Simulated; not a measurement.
**NaPH₂ (triplet): correlated methods under varied settings at scale of all distances = 0.885**

Aim: run NaPH₂ (triplet) at one geometry under a spread of methods and options, and see what each costs and gives.

The runs use an electronic-structure code, Gaussian basis; the settings change from run to run.

40 further runs of the same task are left out: 19 for a known fault of the program, 14 that didn't finish, 7 set aside as unsound or not needed.

### Step 1. The geometry

The geometry derives from a PBE0/def2-TZVP stationary point (not a proven minimum). All distances are scaled together.

4 atoms, charge 0, spin multiplicity 3.

Atoms are counted from 1 here; the program's logs count them from 0.

Bond lengths: P1–Na2 3.266 Å, P1–H3 1.264 Å, P1–H4 1.259 Å. Angles: Na2–P1–H3 168.4°, Na2–P1–H4 99.4°, H3–P1–H4 92.2°.

### Step 2. CCSD(T)/6-31G

File in.yaml:

```yaml
crystal:
  periodic: [false, false, false]
  atoms:
    - {symbol: P, position_ang: [0.000000, 0.038132, 1.314702]}
    - {symbol: Na, position_ang: [0.000000, -0.012387, -1.950530]}
    - {symbol: H, position_ang: [0.000000, 0.310979, 2.548481]}
    - {symbol: H, position_ang: [0.000000, -1.200239, 1.540028]}
basis:
  gaussian: {orbitals: 6-31G}
magnetization: {spin_polarized: true, initial_magnetization: 2}
hamiltonian: {xc: {name: r2SCAN}}
correlation: {method: ccsd_t, electrons: valence}
```

Started as:

```console
$ dft run in.yaml --threads 1 --pin off --events-out ev --progress --plain --max-ram 2393MiB
```

Standard output (excerpt; [...] marks lines left out):

```text
Functional definition: r2SCAN
  name "r2SCAN"
  cite "Furness, Kaplan, Ning, Perdew & Sun, J. Phys. Chem. Lett. 11, 8208 (2020) doi:10.1021/acs.jpclett.0c02405"
  cite "Furness, Kaplan, Ning, Perdew & Sun, J. Phys. Chem. Lett. 11, 9248 (2020) doi:10.1021/acs.jpclett.0c03077"
  parent r2scan
[...]
336 factors; integrals over basis functions are off by at most 1.7e-4 eV
[...]
mean field -13731.57926772 eV, -504.6262304898 hartree, gradient 4.8e-6 eV, S^2 2.002914; 0 other end points of the search recorded, 0 dependent functions left out
6 core orbitals not correlated: weight in the atoms' cores, before any rotation towards them, 1.000 or more for the frozen orbitals, at most 0.000 for the correlated occupied ones
reference -13704.05977647 eV, -503.6149078401 hartree; 9, 7 occupied and 15, 17 virtual orbitals, 336 factors
second order -1.29192166 eV of doubles, -0.08052318 eV of singles
cycle   1  -1.64975053 eV  change   -2.8e-1 eV  update   4.2e-2
[...]
cycle   9  -1.77436253 eV  change    6.1e-6 eV  update   1.2e-5
perturbative correction -0.01560113 eV, -0.0005733310 hartree
Total energy: -13705.84974014 eV, -503.6806877914 hartree
```

It took 1.2 s on 1 thread of AMD EPYC 9B45, shared host.

From the report: ⟨S²⟩ of the determinant 2.003 (pure triplet: 2.00); correlation -1.7900 eV; T1 0.014; largest double amplitude 0.03. The orbitals are Kohn-Sham ones, so correlation energy and T1 don't compare with those on Hartree-Fock orbitals.

### Step 3. HF/6-31G

Edit in.yaml of step 2 so:

```diff
@@ -9,4 +9,4 @@
   gaussian: {orbitals: 6-31G}
-magnetization: {spin_polarized: true, initial_magnetization: 2}
-hamiltonian: {xc: {name: r2SCAN}}
-correlation: {method: ccsd_t, electrons: valence}
+magnetization: {spin_polarized: false, initial_magnetization: 2}
+hamiltonian: {xc: hf}
+output: {orbitals: {seedname: orbitals}}
```

The command is unchanged.

Standard output:

```text
Functional definition: HF
  name "HF"
  cite "Fock, Z. Phys. 61, 126 (1930) doi:10.1007/BF01340294"
  parent pbe
  exchange = exact_x
  correlation = 0
336 factors; integrals over basis functions are off by at most 1.7e-4 eV
mean field evaluation 1: about -13703.6203 eV, gradient 8.5e0 eV
mean field evaluation 2: about -13703.6724 eV, gradient 8.6e0 eV
mean field evaluation 4: about -13704.1408 eV, gradient 3.4e-1 eV
mean field evaluation 8: about -13704.1441 eV, gradient 9.8e-2 eV
mean field -13704.14427512 eV, -503.6180131079 hartree, gradient 2.5e-5 eV, S^2 2.000000; 0 other end points of the search recorded, 0 dependent functions left out
reference -13704.14427512 eV, -503.6180131079 hartree; 15, 13 occupied and 15, 17 virtual orbitals, 336 factors
Total energy: -13704.14427512 eV, -503.6180131079 hartree
```

Run time: 0.12 s. Hardware: 1 thread of AMD EPYC 9B45, shared host.

### Step 4. CCSD(T) on UHF/def2-mTZVP

Edit in.yaml of step 3 so:

```diff
@@ -8,5 +8,4 @@
 basis:
-  gaussian: {orbitals: 6-31G}
-magnetization: {spin_polarized: false, initial_magnetization: 2}
-hamiltonian: {xc: hf}
-output: {orbitals: {seedname: orbitals}}
+  gaussian: {orbitals: def2-mTZVP}
+magnetization: {spin_polarized: true, initial_magnetization: 2}
+correlation: {method: ccsd_t, electrons: outside_noble_gas}
```

Same command.

Standard output (excerpt; [...] marks lines left out):

```text
Functional definition: HF
  name "HF"
  cite "Fock, Z. Phys. 61, 126 (1930) doi:10.1007/BF01340294"
  parent pbe
[...]
407 factors; integrals over basis functions are off by at most 7.9e-4 eV
[...]
mean field -13706.18984765 eV, -503.6931865118 hartree, gradient 2.5e-6 eV, S^2 2.011551; 2 other end points of the search recorded, 0 dependent functions left out
determinant -13706.18984765 eV, -503.6931865118 hartree, with singles and doubles -13709.20077437 eV, -503.8038360280 hartree
determinant -13704.18897109 eV, -503.6196556545 hartree, with singles and doubles -13707.18869267 eV, -503.7298933895 hartree
determinant -13704.07558361 eV, -503.6154887417 hartree, with singles and doubles -13707.07449067 eV, -503.7256965433 hartree
10 core orbitals not correlated: weight in the atoms' cores, before any rotation towards them, 1.000 or more for the frozen orbitals, at most 0.000 for the correlated occupied ones
reference -13706.18984765 eV, -503.6931865118 hartree; 5, 3 occupied and 27, 29 virtual orbitals, 407 factors
second order -2.42352489 eV of doubles, -0.00000000 eV of singles
cycle   1  -3.00848208 eV  change   -8.3e-2 eV  update   1.5e-2
[...]
cycle   9  -3.01860252 eV  change    5.2e-7 eV  update   3.8e-6
perturbative correction -0.06222885 eV, -0.0022868679 hartree
Total energy: -13709.27067901 eV, -503.8064049762 hartree
```

Wall time 0.54 s (1 thread of AMD EPYC 9B45, shared host).

From the report: ⟨S²⟩ of the determinant 2.012 (pure triplet: 2.00); correlation -3.0808 eV; T1 0.012; largest double amplitude 0.04.

### Step 5. BCCD on UHF/6-31G

Edit in.yaml of step 4 so:

```diff
@@ -8,4 +8,5 @@
 basis:
-  gaussian: {orbitals: def2-mTZVP}
+  gaussian: {orbitals: 6-31G}
 magnetization: {spin_polarized: true, initial_magnetization: 2}
-correlation: {method: ccsd_t, electrons: outside_noble_gas}
+correlation: {method: bccd, electrons: valence}
+output: {forces: true}
```

Same command.

Standard output (excerpt; [...] marks lines left out):

```text
Functional definition: HF
  name "HF"
  cite "Fock, Z. Phys. 61, 126 (1930) doi:10.1007/BF01340294"
  parent pbe
[...]
336 factors; integrals over basis functions are off by at most 1.7e-4 eV
[...]
mean field -13704.19401797 eV, -503.6198411239 hartree, gradient 5.1e-6 eV, S^2 2.006147; 3 other end points of the search recorded, 0 dependent functions left out
determinant -13704.19401797 eV, -503.6198411239 hartree, with singles and doubles -13705.86609903 eV, -503.6812889697 hartree
determinant -13702.49818569 eV, -503.5575204372 hartree, with singles and doubles -13704.16650875 eV, -503.6188301790 hartree
determinant -13702.42247663 eV, -503.5547381806 hartree, with singles and doubles -13704.09539911 eV, -503.6162169478 hartree
determinant -13701.85839387 eV, -503.5340085215 hartree, with singles and doubles -13703.59064910 eV, -503.5976677269 hartree
6 core orbitals not correlated: weight in the atoms' cores, before any rotation towards them, 1.000 or more for the frozen orbitals, at most 0.000 for the correlated occupied ones
reference -13704.19401797 eV, -503.6198411239 hartree; 9, 7 occupied and 15, 17 virtual orbitals, 336 factors
second order -1.25447350 eV of doubles, -0.00000000 eV of singles
cycle   1  -1.67171015 eV  change    3.7e-4 eV  update   1.2e-3
[...]
cycle   8  -1.67143553 eV  change   -4.6e-7 eV  update   7.7e-7
[...]
Total energy: -13705.86545350 eV, -503.6812652468 hartree
Atom 0 at     0.000000     0.038132     1.314702 Å, force     0.000000     4.296230    -6.270446 eV/Å
Atom 1 at     0.000000    -0.012387    -1.950530 Å, force     0.000000     0.041182    -0.093090 eV/Å
Atom 2 at     0.000000     0.310979     2.548481 Å, force     0.000000     1.753908     5.646206 eV/Å
Atom 3 at     0.000000    -1.200239     1.540028 Å, force    -0.000000    -6.091320     0.717330 eV/Å
Dipole moment:    -0.000000     0.030182     0.839334 e Å
```

Run time: 0.87 s. Hardware: 1 thread of AMD EPYC 9B45, shared host.

From the report: ⟨S²⟩ of the determinant 2.006 (pure triplet: 2.00); correlation -1.6714 eV; largest double amplitude 0.03.

### Step 6. CCSDT(Q) on ROHF/6-31G

Edit in.yaml of step 5 so:

```diff
@@ -8,5 +8,4 @@
 basis:
-  gaussian: {orbitals: 6-31G}
-magnetization: {spin_polarized: true, initial_magnetization: 2}
-correlation: {method: bccd, electrons: valence}
-output: {forces: true}
+  gaussian: {orbitals: 6-31G, point_charges: [{charge: -1.00, position_ang: [4.190, 0.153, -0.135]}]}
+magnetization: {spin_polarized: false, initial_magnetization: 2}
+correlation: {method: ccsdt_q, electrons: outside_noble_gas}
```

The command is unchanged.

Standard output (excerpt; [...] marks lines left out):

```text
Functional definition: HF
  name "HF"
  cite "Fock, Z. Phys. 61, 126 (1930) doi:10.1007/BF01340294"
  parent pbe
[...]
594 factors; integrals over basis functions are off by at most 1.4e-7 eV
[...]
mean field -13704.52356845 eV, -503.6319518808 hartree, gradient 7.8e-6 eV, S^2 2.000000; 3 other end points of the search recorded, 0 dependent functions left out
determinant -13704.52356845 eV, -503.6319518808 hartree, with singles and doubles -13706.18886302 eV, -503.6931503273 hartree
determinant -13702.75771227 eV, -503.5670578630 hartree, with singles and doubles -13704.43269859 eV, -503.6286124752 hartree
determinant -13702.45556903 eV, -503.5559543041 hartree, with singles and doubles -13704.14720561 eV, -503.6181208016 hartree
determinant -13701.54984778 eV, -503.5226696619 hartree, with singles and doubles -13703.22442486 eV, -503.5842092345 hartree
10 core orbitals not correlated: weight in the atoms' cores, before any rotation towards them, 1.000 or more for the frozen orbitals, at most 0.000 for the correlated occupied ones
reference -13704.52356845 eV, -503.6319518808 hartree; 5, 3 occupied and 15, 17 virtual orbitals, 594 factors
second order -1.21220966 eV of doubles, -0.03050594 eV of singles
cycle   1  -1.53564518 eV  change   -2.9e-1 eV  update   4.4e-2
[...]
cycle  15  -1.68450922 eV  change    2.9e-7 eV  update   4.7e-7
perturbative correction -0.00049002 eV, -0.0000180079 hartree
Total energy: -13706.20856769 eV, -503.6938744609 hartree
```

It took 1.1 s on 1 thread of AMD EPYC 9B45, shared host.

From the report: correlation -1.6850 eV; T1 0.013; largest double amplitude 0.03.

### Step 7. NEVPT4(SD)(4,8)/6-31G

Edit in.yaml of step 6 so:

```diff
@@ -8,4 +8,4 @@
 basis:
-  gaussian: {orbitals: 6-31G, point_charges: [{charge: -1.00, position_ang: [4.190, 0.153, -0.135]}]}
+  gaussian: {orbitals: 6-31G, fitting: {mean_field: def2-universal-jkfit}}
 magnetization: {spin_polarized: false, initial_magnetization: 2}
-correlation: {method: ccsdt_q, electrons: outside_noble_gas}
+correlation: {method: fic_nevpt4_sd, electrons: valence, active_space: {window: {electrons: 4, orbitals: 8}, states: [{multiplicity: 3, weights: [0.5, 1, 1, 1]}], root: 0}}
```

The command is unchanged.

Standard output (excerpt; [...] marks lines left out):

```text
Functional definition: HF
  name "HF"
  cite "Fock, Z. Phys. 61, 126 (1930) doi:10.1007/BF01340294"
  parent pbe
[...]
276 factors; integrals over basis functions are off by at most 5.2e-2 eV
[...]
mean field -13704.14406899 eV, -503.6180055328 hartree, gradient 7.4e-7 eV, S^2 2.000000; 0 other end points of the search recorded, 0 dependent functions left out
reference -13704.14406899 eV, -503.6180055328 hartree; 15, 13 occupied and 15, 17 virtual orbitals, 276 factors
state -13704.61175948 eV, -503.6351928413 hartree
state -13702.92262248 eV, -503.5731182015 hartree
state -13702.83941702 eV, -503.5700604575 hartree
state -13702.28437013 eV, -503.5496628602 hartree
state -13704.61175948 eV, -503.6351928413 hartree; corrected -13705.83941903 eV, -503.6803084978 hartree
state -13702.92262248 eV, -503.5731182015 hartree; corrected -13704.13900722 eV, -503.6178195163 hartree
state -13702.83941702 eV, -503.5700604575 hartree; corrected -13704.05588797 eV, -503.6147649402 hartree
state -13702.28437013 eV, -503.5496628602 hartree; corrected -13703.56267456 eV, -503.5966396815 hartree
Total energy: -13705.83941903 eV, -503.6803084978 hartree
```

Wall time 1.7 s (1 thread of AMD EPYC 9B45, shared host).

From the report: 384 determinants; active occupations (of the averaged states) 1.98, 1.00, 0.29, 0.29, 0.29, 0.14, 0.02, 0.00.

### Step 8. The runs in one table

Where basis and cores are those of an earlier FCI/6-31G run (-13705.8432 eV), and the state is the same kind, the miss against it is given.

| level | correlated | functions | energy (eV) | from FCI (meV) | time |
| --- | --- | --- | --- | --- | --- |
| CCSD(T)/6-31G (on r2SCAN orbitals) | valence | 30 | -13705.8497 |  | 1.2 s |
| HF/6-31G |  | 30 | -13704.1443 | 1698.9 | 0.12 s |
| CCSD(T) on UHF/def2-mTZVP | outside noble gas | 42 | -13709.2707 |  | 0.54 s |
| BCCD on UHF/6-31G | valence | 30 | -13705.8655 |  | 0.87 s |
| CCSDT(Q) on ROHF/6-31G (beside a point charge) | outside noble gas | 30 | -13706.2086 |  | 1.1 s |
| NEVPT4(SD)(4,8)/6-31G (lowest root of an average) | valence | 30 | -13705.8394 |  | 1.7 s |

### Step 9. Summary of results

| quantity | value |
| --- | --- |
| runs | 6 |
| quickest | HF/6-31G, 0.12 s |
| slowest | NEVPT4(SD)(4,8)/6-31G (lowest root of an average), 1.7 s |

**Reading.** Total energies in different bases, with other cores or another treatment of relativity can't be set against each other. NEVPT4(SD)(4,8)/6-31G (lowest root of an average) took 14 times as long as HF/6-31G; the jobs differ in more than the method. Hartree-Fock, CASSCF and CASCI lack dynamic correlation by design.
